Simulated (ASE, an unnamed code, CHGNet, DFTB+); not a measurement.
**Ladder of methods for the lattice parameter a of fcc Pd**

Reference value: 3.876 Å (measured, static lattice: zero-point anharmonic expansion removed; as tabulated in Mejia-Rodriguez and Trickey (2018), arXiv:1807.09216).

```json
[
 {"level (code)": "EMT (ASE)", "value (Å)": "3.879"},
 {"level (code)": "GFN1-xTB as cut by DFTB+", "value (Å)": "3.992"},
 {"level (code)": "CHGNet 0.3.0", "value (Å)": "3.953"},
 {"level (code)": "LDA (unnamed code)", "value (Å)": "___"},
 {"level (code)": "PBE (unnamed code)", "value (Å)": "___"},
 {"level (code)": "PBE-D3(BJ) (unnamed code)", "value (Å)": "3.890"},
 {"level (code)": "PBE-D4 (unnamed code)", "value (Å)": "3.907"},
 {"level (code)": "r²SCAN (unnamed code)", "value (Å)": "3.908"},
 {"level (code)": "r²SCAN+rVV10 (unnamed code)", "value (Å)": "3.890"},
 {"level (code)": "HSE06 (unnamed code)", "value (Å)": "3.909"},
 {"level (code)": "r²SCANh (unnamed code)", "value (Å)": "___"},
 {"level (code)": "Hartree–Fock (unnamed code)", "value (Å)": "___"}
]
```

Problem. What belongs in the gaps?

Solution. 
- LDA (unnamed code), value (Å): 3.840
- PBE (unnamed code), value (Å): 3.943
- r²SCANh (unnamed code), value (Å): 3.903
- Hartree–Fock (unnamed code), value (Å): 4.878

Errors against the reference: EMT +0.08 %, GFN1-xTB as cut by DFTB+ +2.99 %, CHGNet 0.3.0 +1.99 %, LDA -0.93 %, PBE +1.73 %, PBE-D3(BJ) +0.36 %, PBE-D4 +0.80 %, r²SCAN +0.83 %, r²SCAN+rVV10 +0.36 %, HSE06 +0.85 %, r²SCANh +0.70 %, Hartree–Fock +26 %.

Of the ranked levels EMT (+0.08 %) comes nearest. Farthest off among them: Hartree–Fock (+26 %). Within 0.5 %: EMT, PBE-D3(BJ), r²SCAN+rVV10.

The crystal itself was run without spin with LDA, PBE, PBE-D3(BJ), PBE-D4, r²SCAN, r²SCAN+rVV10, HSE06, r²SCANh, Hartree–Fock; a magnetic state was not tried in these runs. GFN1-xTB as cut by DFTB+: the method was fitted mainly to molecules. GFN1-xTB as cut by DFTB+: codes differ in how they cut the long-range tail of xTB's charge interaction in a crystal, so the value belongs to this code. Hartree–Fock: the crystal is barely bound and very soft at this level, so its cell is far too large and only roughly fixed: fits of the energy and of the pressure give 29.0 and 28.2 Å³/atom, and the value shown is from the energy. Cutoffs and k meshes differ between the levels. The unnamed code's density-functional and Hartree–Fock values are scalar-relativistic unless marked +SOC, with PAW data made under PBE.

Empirical potentials (EMT) are fitted to chosen data: where that held the value shown, agreement is built in, and what lay outside the fit can be far off. Machine-learned potentials (CHGNet 0.3.0) are trained on DFT data: a solid inside that data is no test of them.

Differences are worked out from the printed values.
